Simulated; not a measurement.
# CHAlS (singlet): wB97M-V, B2PLYP, RKS PBE0 over a scan of the distance Al2–S3, cc-pVDZ, part 2 of 3

Gaussian basis; cc-pVDZ, all electrons in the functionals, frozen cores in the correlation of double hybrids and RPA.

**11. B2PLYP, 2.174 Å**

in.yaml

```yaml
crystal:
  periodic: [false, false, false]
  atoms:
    - {symbol: C, position_ang: [0.000003, -0.348010, 1.352512]}
    - {symbol: Al, position_ang: [0.000047, -0.058293, -0.574392]}
    - {symbol: S, position_ang: [0.000005, -0.161660, -2.745934]}
    - {symbol: H, position_ang: [-0.000054, 0.567962, 1.967815]}
basis:
  gaussian: {orbitals: cc-pVDZ}
magnetization: {spin_polarized: true, initial_magnetization: 0}
hamiltonian: {xc: {name: B2PLYP}}
correlation: {electrons: outside_noble_gas}
```

On the command line:

```sh
> dft run in.yaml --threads 1 --pin off --events-out ev --progress --plain --max-ram 2393MiB
```

Log (excerpt; [...] marks lines left out):

```text
Functional definition: B2PLYP
  name "B2PLYP"
  cite "Grimme, J. Chem. Phys. 124, 034108 (2006) doi:10.1063/1.2148954"
  cite "Becke, Phys. Rev. A 38, 3098 (1988) doi:10.1103/PhysRevA.38.3098"
  cite "Lee, Yang & Parr, Phys. Rev. B 37, 785 (1988) doi:10.1103/PhysRevB.37.785"
[...]
551 factors; integrals over basis functions are off by at most 6.3e-4 eV
[...]
mean field -18471.26824484 eV, -678.8065877224 hartree, gradient 2.0e-6 eV, S^2 0.906641; 8 other end points of the search recorded, 0 dependent functions left out
11 core orbitals not correlated: weight in the atoms' cores, before any rotation towards them, 1.000 or more for the frozen orbitals, at most 0.000 for the correlated occupied ones
reference -18471.26837556 eV, -678.8065925264 hartree; 7, 7 occupied and 37, 37 virtual orbitals, 551 factors
second order -9.54769249 eV of doubles, -0.00000000 eV of singles
Total energy: -18473.84625253 eV, -678.9013277578 hartree
```

Run time: 12 s. Hardware: 1 thread of Arm Neoverse V1, shared host.

From the report: ⟨S²⟩ of the determinant 0.907 (pure singlet: 0.00). The determinant is far from a pure spin state, so its energy mixes those of several spin states (harmless only where they are near-degenerate, as at dissociation).

From 2.016 Å: +0.174 eV.

**12. B2PLYP, 2.424 Å**

in.yaml

```yaml
crystal:
  periodic: [false, false, false]
  atoms:
    - {symbol: C, position_ang: [0.000004, -0.345038, 1.414941]}
    - {symbol: Al, position_ang: [0.000048, -0.055321, -0.511963]}
    - {symbol: S, position_ang: [0.000001, -0.170575, -2.933222]}
    - {symbol: H, position_ang: [-0.000053, 0.570934, 2.030244]}
basis:
  gaussian: {orbitals: cc-pVDZ}
magnetization: {spin_polarized: true, initial_magnetization: 0}
hamiltonian: {xc: {name: B2PLYP}}
correlation: {electrons: outside_noble_gas}
```

Launched as before.

Log (excerpt; [...] marks lines left out):

```text
Functional definition: B2PLYP
  name "B2PLYP"
  cite "Grimme, J. Chem. Phys. 124, 034108 (2006) doi:10.1063/1.2148954"
  cite "Becke, Phys. Rev. A 38, 3098 (1988) doi:10.1103/PhysRevA.38.3098"
  cite "Lee, Yang & Parr, Phys. Rev. B 37, 785 (1988) doi:10.1103/PhysRevB.37.785"
[...]
551 factors; integrals over basis functions are off by at most 6.3e-4 eV
[...]
mean field -18470.35172055 eV, -678.7729060761 hartree, gradient 5.7e-6 eV, S^2 1.200654; 17 other end points of the search recorded, 0 dependent functions left out
11 core orbitals not correlated: weight in the atoms' cores, before any rotation towards them, 1.000 or more for the frozen orbitals, at most 0.000 for the correlated occupied ones
reference -18470.35185413 eV, -678.7729109852 hartree; 7, 7 occupied and 37, 37 virtual orbitals, 551 factors
second order -9.40599654 eV of doubles, -0.00000000 eV of singles
Total energy: -18472.89147320 eV, -678.8662402644 hartree
```

It took 48 s on 1 thread of Arm Neoverse V1, shared host.

From the report: ⟨S²⟩ of the determinant 1.201 (pure singlet: 0.00). The determinant is far from a pure spin state, so its energy mixes those of several spin states (harmless only where they are near-degenerate, as at dissociation).

From 2.016 Å: +1.129 eV.

**13. B2PLYP, 2.830 Å**

in.yaml

```yaml
crystal:
  periodic: [false, false, false]
  atoms:
    - {symbol: C, position_ang: [0.000006, -0.340212, 1.516326]}
    - {symbol: Al, position_ang: [0.000050, -0.050495, -0.410578]}
    - {symbol: S, position_ang: [-0.000005, -0.185053, -3.237377]}
    - {symbol: H, position_ang: [-0.000051, 0.575760, 2.131629]}
basis:
  gaussian: {orbitals: cc-pVDZ}
magnetization: {spin_polarized: true, initial_magnetization: 0}
hamiltonian: {xc: {name: B2PLYP}}
correlation: {electrons: outside_noble_gas}
```

Same command.

Log (excerpt; [...] marks lines left out):

```text
Functional definition: B2PLYP
  name "B2PLYP"
  cite "Grimme, J. Chem. Phys. 124, 034108 (2006) doi:10.1063/1.2148954"
  cite "Becke, Phys. Rev. A 38, 3098 (1988) doi:10.1103/PhysRevA.38.3098"
  cite "Lee, Yang & Parr, Phys. Rev. B 37, 785 (1988) doi:10.1103/PhysRevB.37.785"
[...]
551 factors; integrals over basis functions are off by at most 6.3e-4 eV
[...]
mean field -18469.64078176 eV, -678.7467795574 hartree, gradient 9.1e-7 eV, S^2 1.659090; 15 other end points of the search recorded, 0 dependent functions left out
11 core orbitals not correlated: weight in the atoms' cores, before any rotation towards them, 1.000 or more for the frozen orbitals, at most 0.000 for the correlated occupied ones
reference -18469.64092028 eV, -678.7467846479 hartree; 7, 7 occupied and 37, 37 virtual orbitals, 551 factors
second order -8.38897611 eV of doubles, -0.00000000 eV of singles
Total energy: -18471.90594383 eV, -678.8300227281 hartree
```

It took 51 s on 1 thread of Arm Neoverse V1, shared host.

From the report: ⟨S²⟩ of the determinant 1.659 (pure singlet: 0.00). The determinant is far from a pure spin state, so its energy mixes those of several spin states (harmless only where they are near-degenerate, as at dissociation).

From 2.016 Å: +2.115 eV.

**14. B2PLYP, 3.291 Å**

in.yaml

```yaml
crystal:
  periodic: [false, false, false]
  atoms:
    - {symbol: C, position_ang: [0.000008, -0.334732, 1.631446]}
    - {symbol: Al, position_ang: [0.000052, -0.045015, -0.295458]}
    - {symbol: S, position_ang: [-0.000011, -0.201493, -3.582736]}
    - {symbol: H, position_ang: [-0.000049, 0.581240, 2.246749]}
basis:
  gaussian: {orbitals: cc-pVDZ}
magnetization: {spin_polarized: true, initial_magnetization: 0}
hamiltonian: {xc: {name: B2PLYP}}
correlation: {electrons: outside_noble_gas}
```

The command is unchanged.

Log (excerpt; [...] marks lines left out):

```text
Functional definition: B2PLYP
  name "B2PLYP"
  cite "Grimme, J. Chem. Phys. 124, 034108 (2006) doi:10.1063/1.2148954"
  cite "Becke, Phys. Rev. A 38, 3098 (1988) doi:10.1103/PhysRevA.38.3098"
  cite "Lee, Yang & Parr, Phys. Rev. B 37, 785 (1988) doi:10.1103/PhysRevB.37.785"
[...]
551 factors; integrals over basis functions are off by at most 6.3e-4 eV
[...]
mean field -18469.14106727 eV, -678.7284153888 hartree, gradient 1.9e-6 eV, S^2 1.935658; 11 other end points of the search recorded, 0 dependent functions left out
11 core orbitals not correlated: weight in the atoms' cores, before any rotation towards them, 1.000 or more for the frozen orbitals, at most 0.000 for the correlated occupied ones
reference -18469.14121209 eV, -678.7284207109 hartree; 7, 7 occupied and 37, 37 virtual orbitals, 551 factors
second order -7.80933485 eV of doubles, -0.00000000 eV of singles
Total energy: -18471.24973250 eV, -678.8059074067 hartree
```

Run time: 47 s. Hardware: 1 thread of Arm Neoverse V1, shared host.

From the report: ⟨S²⟩ of the determinant 1.936 (pure singlet: 0.00). The determinant is far from a pure spin state, so its energy mixes those of several spin states (harmless only where they are near-degenerate, as at dissociation).

From 2.016 Å: +2.771 eV.

**15. B2PLYP, 3.682 Å**

in.yaml

```yaml
crystal:
  periodic: [false, false, false]
  atoms:
    - {symbol: C, position_ang: [0.000010, -0.330084, 1.729085]}
    - {symbol: Al, position_ang: [0.000054, -0.040367, -0.197819]}
    - {symbol: S, position_ang: [-0.000017, -0.215436, -3.875654]}
    - {symbol: H, position_ang: [-0.000047, 0.585888, 2.344388]}
basis:
  gaussian: {orbitals: cc-pVDZ}
magnetization: {spin_polarized: true, initial_magnetization: 0}
hamiltonian: {xc: {name: B2PLYP}}
correlation: {electrons: outside_noble_gas}
```

Same command.

Log (excerpt; [...] marks lines left out):

```text
Functional definition: B2PLYP
  name "B2PLYP"
  cite "Grimme, J. Chem. Phys. 124, 034108 (2006) doi:10.1063/1.2148954"
  cite "Becke, Phys. Rev. A 38, 3098 (1988) doi:10.1103/PhysRevA.38.3098"
  cite "Lee, Yang & Parr, Phys. Rev. B 37, 785 (1988) doi:10.1103/PhysRevB.37.785"
[...]
551 factors; integrals over basis functions are off by at most 6.4e-4 eV
[...]
mean field -18468.96634918 eV, -678.7219946172 hartree, gradient 1.1e-10 eV, S^2 2.019105; 12 other end points of the search recorded, 0 dependent functions left out
11 core orbitals not correlated: weight in the atoms' cores, before any rotation towards them, 1.000 or more for the frozen orbitals, at most 0.000 for the correlated occupied ones
reference -18468.96649826 eV, -678.7220000961 hartree; 7, 7 occupied and 37, 37 virtual orbitals, 551 factors
second order -7.59075444 eV of doubles, -0.00000000 eV of singles
Total energy: -18471.01600196 eV, -678.7973179678 hartree
```

It took 62 s on 1 thread of Arm Neoverse V1, shared host.

From the report: ⟨S²⟩ of the determinant 2.019 (pure singlet: 0.00). The determinant is far from a pure spin state, so its energy mixes those of several spin states (harmless only where they are near-degenerate, as at dissociation).

From 2.016 Å: +3.005 eV.

**16. B2PLYP, 4.373 Å**

in.yaml

```yaml
crystal:
  periodic: [false, false, false]
  atoms:
    - {symbol: C, position_ang: [0.000013, -0.321871, 1.901640]}
    - {symbol: Al, position_ang: [0.000057, -0.032154, -0.025264]}
    - {symbol: S, position_ang: [-0.000027, -0.240077, -4.393318]}
    - {symbol: H, position_ang: [-0.000044, 0.594101, 2.516943]}
basis:
  gaussian: {orbitals: cc-pVDZ}
magnetization: {spin_polarized: true, initial_magnetization: 0}
hamiltonian: {xc: {name: B2PLYP}}
correlation: {electrons: outside_noble_gas}
```

Launched as before.

Log (excerpt; [...] marks lines left out):

```text
Functional definition: B2PLYP
  name "B2PLYP"
  cite "Grimme, J. Chem. Phys. 124, 034108 (2006) doi:10.1063/1.2148954"
  cite "Becke, Phys. Rev. A 38, 3098 (1988) doi:10.1103/PhysRevA.38.3098"
  cite "Lee, Yang & Parr, Phys. Rev. B 37, 785 (1988) doi:10.1103/PhysRevB.37.785"
[...]
551 factors; integrals over basis functions are off by at most 6.4e-4 eV
[...]
mean field -18468.86033830 eV, -678.7180987894 hartree, gradient 2.8e-10 eV, S^2 2.060210; 11 other end points of the search recorded, 0 dependent functions left out
11 core orbitals not correlated: weight in the atoms' cores, before any rotation towards them, 1.000 or more for the frozen orbitals, at most 0.000 for the correlated occupied ones
reference -18468.86049281 eV, -678.7181044675 hartree; 7, 7 occupied and 37, 37 virtual orbitals, 551 factors
second order -7.45877784 eV of doubles, -0.00000000 eV of singles
Total energy: -18470.87436283 eV, -678.7921128256 hartree
```

Wall time 51 s (1 thread of Arm Neoverse V1, shared host).

From the report: ⟨S²⟩ of the determinant 2.060 (pure singlet: 0.00). The determinant is far from a pure spin state, so its energy mixes those of several spin states (harmless only where they are near-degenerate, as at dissociation).

From 2.016 Å: +3.146 eV.

**17. B2PLYP, 5.525 Å**

in.yaml

```yaml
crystal:
  periodic: [false, false, false]
  atoms:
    - {symbol: C, position_ang: [0.000019, -0.308177, 2.189314]}
    - {symbol: Al, position_ang: [0.000063, -0.018460, 0.262410]}
    - {symbol: S, position_ang: [-0.000044, -0.281158, -5.256341]}
    - {symbol: H, position_ang: [-0.000038, 0.607795, 2.804617]}
basis:
  gaussian: {orbitals: cc-pVDZ}
magnetization: {spin_polarized: true, initial_magnetization: 0}
hamiltonian: {xc: {name: B2PLYP}}
correlation: {electrons: outside_noble_gas}
```

Same command.

Log (excerpt; [...] marks lines left out):

```text
Functional definition: B2PLYP
  name "B2PLYP"
  cite "Grimme, J. Chem. Phys. 124, 034108 (2006) doi:10.1063/1.2148954"
  cite "Becke, Phys. Rev. A 38, 3098 (1988) doi:10.1103/PhysRevA.38.3098"
  cite "Lee, Yang & Parr, Phys. Rev. B 37, 785 (1988) doi:10.1103/PhysRevB.37.785"
[...]
551 factors; integrals over basis functions are off by at most 6.4e-4 eV
[...]
mean field -18468.82932459 eV, -678.7169590566 hartree, gradient 1.9e-10 eV, S^2 2.068357; 9 other end points of the search recorded, 0 dependent functions left out
11 core orbitals not correlated: weight in the atoms' cores, before any rotation towards them, 1.000 or more for the frozen orbitals, at most 0.000 for the correlated occupied ones
reference -18468.82948917 eV, -678.7169651046 hartree; 7, 7 occupied and 37, 37 virtual orbitals, 551 factors
second order -7.42330417 eV of doubles, -0.00000000 eV of singles
Total energy: -18470.83378129 eV, -678.7906214816 hartree
```

Wall time 53 s (1 thread of Arm Neoverse V1, shared host).

From the report: ⟨S²⟩ of the determinant 2.068 (pure singlet: 0.00). The determinant is far from a pure spin state, so its energy mixes those of several spin states (harmless only where they are near-degenerate, as at dissociation).

From 2.016 Å: +3.187 eV.

**18. B2PLYP, 7.015 Å**

in.yaml

```yaml
crystal:
  periodic: [false, false, false]
  atoms:
    - {symbol: C, position_ang: [0.000026, -0.290466, 2.561393]}
    - {symbol: Al, position_ang: [0.000070, -0.000749, 0.634489]}
    - {symbol: S, position_ang: [-0.000066, -0.334292, -6.372577]}
    - {symbol: H, position_ang: [-0.000031, 0.625506, 3.176696]}
basis:
  gaussian: {orbitals: cc-pVDZ}
magnetization: {spin_polarized: true, initial_magnetization: 0}
hamiltonian: {xc: {name: B2PLYP}}
correlation: {electrons: outside_noble_gas}
```

Launched as before.

Log (excerpt; [...] marks lines left out):

```text
Functional definition: B2PLYP
  name "B2PLYP"
  cite "Grimme, J. Chem. Phys. 124, 034108 (2006) doi:10.1063/1.2148954"
  cite "Becke, Phys. Rev. A 38, 3098 (1988) doi:10.1103/PhysRevA.38.3098"
  cite "Lee, Yang & Parr, Phys. Rev. B 37, 785 (1988) doi:10.1103/PhysRevB.37.785"
[...]
551 factors; integrals over basis functions are off by at most 6.4e-4 eV
[...]
mean field -18468.82538893 eV, -678.7168144236 hartree, gradient 2.4e-10 eV, S^2 2.069154; 9 other end points of the search recorded, 0 dependent functions left out
11 core orbitals not correlated: weight in the atoms' cores, before any rotation towards them, 1.000 or more for the frozen orbitals, at most 0.000 for the correlated occupied ones
reference -18468.82557341 eV, -678.7168212031 hartree; 7, 7 occupied and 37, 37 virtual orbitals, 551 factors
second order -7.41900893 eV of doubles, -0.00000000 eV of singles
Total energy: -18470.82870582 eV, -678.7904349614 hartree
```

Run time: 51 s. Hardware: 1 thread of Arm Neoverse V1, shared host.

From the report: ⟨S²⟩ of the determinant 2.069 (pure singlet: 0.00). The determinant is far from a pure spin state, so its energy mixes those of several spin states (harmless only where they are near-degenerate, as at dissociation).

From 2.016 Å: +3.192 eV.

**19. RKS PBE0, 1.609 Å**

in.yaml

```yaml
crystal:
  periodic: [false, false, false]
  atoms:
    - {symbol: C, position_ang: [0.000000, -0.354726, 1.211421]}
    - {symbol: Al, position_ang: [0.000044, -0.065009, -0.715483]}
    - {symbol: S, position_ang: [0.000013, -0.141512, -2.322663]}
    - {symbol: H, position_ang: [-0.000057, 0.561246, 1.826724]}
basis:
  gaussian: {orbitals: cc-pVDZ}
hamiltonian: {xc: {name: PBE0}}
```

Same command.

Log (excerpt; [...] marks lines left out):

```text
Functional definition: PBE0
  name "PBE0"
  cite "Adamo & Barone, J. Chem. Phys. 110, 6158 (1999) doi:10.1063/1.478522"
  cite "Perdew, Burke & Ernzerhof, Phys. Rev. Lett. 77, 3865 (1996) doi:10.1103/PhysRevLett.77.3865"
  parent pbe
[...]
551 factors; integrals over basis functions are off by at most 8.4e-4 eV
[...]
mean field -18469.37649056 eV, -678.7370670350 hartree, gradient 7.9e-6 eV, S^2 0.000000; 0 other end points of the search recorded, 0 dependent functions left out
reference -18469.37651487 eV, -678.7370679286 hartree; 18, 18 occupied and 37, 37 virtual orbitals, 551 factors
Total energy: -18469.37651487 eV, -678.7370679286 hartree
```

Run time: 1.4 s. Hardware: 1 thread of Arm Neoverse V1, shared host.

**20. RKS PBE0, 1.833 Å**

in.yaml

```yaml
crystal:
  periodic: [false, false, false]
  atoms:
    - {symbol: C, position_ang: [0.000001, -0.352063, 1.267358]}
    - {symbol: Al, position_ang: [0.000045, -0.062346, -0.659546]}
    - {symbol: S, position_ang: [0.000010, -0.149500, -2.490473]}
    - {symbol: H, position_ang: [-0.000056, 0.563909, 1.882661]}
basis:
  gaussian: {orbitals: cc-pVDZ}
hamiltonian: {xc: {name: PBE0}}
```

Launched as before.

Log (excerpt; [...] marks lines left out):

```text
Functional definition: PBE0
  name "PBE0"
  cite "Adamo & Barone, J. Chem. Phys. 110, 6158 (1999) doi:10.1063/1.478522"
  cite "Perdew, Burke & Ernzerhof, Phys. Rev. Lett. 77, 3865 (1996) doi:10.1103/PhysRevLett.77.3865"
  parent pbe
[...]
551 factors; integrals over basis functions are off by at most 7.0e-4 eV
[...]
mean field -18472.76869336 eV, -678.8617281885 hartree, gradient 2.8e-5 eV, S^2 0.000000; 0 other end points of the search recorded, 0 dependent functions left out
reference -18472.76871754 eV, -678.8617290773 hartree; 18, 18 occupied and 37, 37 virtual orbitals, 551 factors
Total energy: -18472.76871754 eV, -678.8617290773 hartree
```

It took 1.5 s on 1 thread of Arm Neoverse V1, shared host.

**21. RKS PBE0, 2.016 Å**

in.yaml

```yaml
crystal:
  periodic: [false, false, false]
  atoms:
    - {symbol: C, position_ang: [0.000002, -0.349884, 1.313129]}
    - {symbol: Al, position_ang: [0.000046, -0.060167, -0.613775]}
    - {symbol: S, position_ang: [0.000007, -0.156036, -2.627785]}
    - {symbol: H, position_ang: [-0.000055, 0.566088, 1.928432]}
basis:
  gaussian: {orbitals: cc-pVDZ}
hamiltonian: {xc: {name: PBE0}}
```

The command is unchanged.

Log (excerpt; [...] marks lines left out):

```text
Functional definition: PBE0
  name "PBE0"
  cite "Adamo & Barone, J. Chem. Phys. 110, 6158 (1999) doi:10.1063/1.478522"
  cite "Perdew, Burke & Ernzerhof, Phys. Rev. Lett. 77, 3865 (1996) doi:10.1103/PhysRevLett.77.3865"
  parent pbe
[...]
551 factors; integrals over basis functions are off by at most 6.3e-4 eV
[...]
mean field -18473.40973394 eV, -678.8852859953 hartree, gradient 1.7e-5 eV, S^2 0.000000; 0 other end points of the search recorded, 0 dependent functions left out
reference -18473.40975790 eV, -678.8852868758 hartree; 18, 18 occupied and 37, 37 virtual orbitals, 551 factors
Total energy: -18473.40975790 eV, -678.8852868758 hartree
```

It took 1.5 s on 1 thread of Arm Neoverse V1, shared host.

**22. RKS PBE0, 2.174 Å**

in.yaml

```yaml
crystal:
  periodic: [false, false, false]
  atoms:
    - {symbol: C, position_ang: [0.000003, -0.348010, 1.352512]}
    - {symbol: Al, position_ang: [0.000047, -0.058293, -0.574392]}
    - {symbol: S, position_ang: [0.000005, -0.161660, -2.745934]}
    - {symbol: H, position_ang: [-0.000054, 0.567962, 1.967815]}
basis:
  gaussian: {orbitals: cc-pVDZ}
hamiltonian: {xc: {name: PBE0}}
```

Same command.

Log (excerpt; [...] marks lines left out):

```text
Functional definition: PBE0
  name "PBE0"
  cite "Adamo & Barone, J. Chem. Phys. 110, 6158 (1999) doi:10.1063/1.478522"
  cite "Perdew, Burke & Ernzerhof, Phys. Rev. Lett. 77, 3865 (1996) doi:10.1103/PhysRevLett.77.3865"
  parent pbe
[...]
551 factors; integrals over basis functions are off by at most 6.3e-4 eV
[...]
mean field -18473.23895910 eV, -678.8790101360 hartree, gradient 1.5e-5 eV, S^2 0.000000; 2 other end points of the search recorded, 0 dependent functions left out
reference -18473.23898285 eV, -678.8790110086 hartree; 18, 18 occupied and 37, 37 virtual orbitals, 551 factors
Total energy: -18473.23898285 eV, -678.8790110086 hartree
```

Wall time 1.8 s (1 thread of Arm Neoverse V1, shared host).

From 2.016 Å: +0.171 eV.

**23. RKS PBE0, 2.424 Å**

in.yaml

```yaml
crystal:
  periodic: [false, false, false]
  atoms:
    - {symbol: C, position_ang: [0.000004, -0.345038, 1.414941]}
    - {symbol: Al, position_ang: [0.000048, -0.055321, -0.511963]}
    - {symbol: S, position_ang: [0.000001, -0.170575, -2.933222]}
    - {symbol: H, position_ang: [-0.000053, 0.570934, 2.030244]}
basis:
  gaussian: {orbitals: cc-pVDZ}
hamiltonian: {xc: {name: PBE0}}
```

The command is unchanged.

Log (excerpt; [...] marks lines left out):

```text
Functional definition: PBE0
  name "PBE0"
  cite "Adamo & Barone, J. Chem. Phys. 110, 6158 (1999) doi:10.1063/1.478522"
  cite "Perdew, Burke & Ernzerhof, Phys. Rev. Lett. 77, 3865 (1996) doi:10.1103/PhysRevLett.77.3865"
  parent pbe
[...]
551 factors; integrals over basis functions are off by at most 6.3e-4 eV
[...]
mean field -18472.39613629 eV, -678.8480369688 hartree, gradient 5.6e-5 eV, S^2 0.000000; 2 other end points of the search recorded, 0 dependent functions left out
reference -18472.39615970 eV, -678.8480378293 hartree; 18, 18 occupied and 37, 37 virtual orbitals, 551 factors
Total energy: -18472.39615970 eV, -678.8480378293 hartree
```

Run time: 1.7 s. Hardware: 1 thread of Arm Neoverse V1, shared host.

From 2.016 Å: +1.014 eV.

**24. RKS PBE0, 2.830 Å**

in.yaml

```yaml
crystal:
  periodic: [false, false, false]
  atoms:
    - {symbol: C, position_ang: [0.000006, -0.340212, 1.516326]}
    - {symbol: Al, position_ang: [0.000050, -0.050495, -0.410578]}
    - {symbol: S, position_ang: [-0.000005, -0.185053, -3.237377]}
    - {symbol: H, position_ang: [-0.000051, 0.575760, 2.131629]}
basis:
  gaussian: {orbitals: cc-pVDZ}
hamiltonian: {xc: {name: PBE0}}
```

Same command.

Log (excerpt; [...] marks lines left out):

```text
Functional definition: PBE0
  name "PBE0"
  cite "Adamo & Barone, J. Chem. Phys. 110, 6158 (1999) doi:10.1063/1.478522"
  cite "Perdew, Burke & Ernzerhof, Phys. Rev. Lett. 77, 3865 (1996) doi:10.1103/PhysRevLett.77.3865"
  parent pbe
[...]
551 factors; integrals over basis functions are off by at most 6.3e-4 eV
[...]
mean field -18470.75942065 eV, -678.7878887785 hartree, gradient 2.4e-5 eV, S^2 0.000000; 5 other end points of the search recorded, 0 dependent functions left out
reference -18470.75944422 eV, -678.7878896445 hartree; 18, 18 occupied and 37, 37 virtual orbitals, 551 factors
Total energy: -18470.75944422 eV, -678.7878896445 hartree
```

It took 2.6 s on 1 thread of Arm Neoverse V1, shared host.

From 2.016 Å: +2.650 eV.

(Part 2 of 3 ends here.)
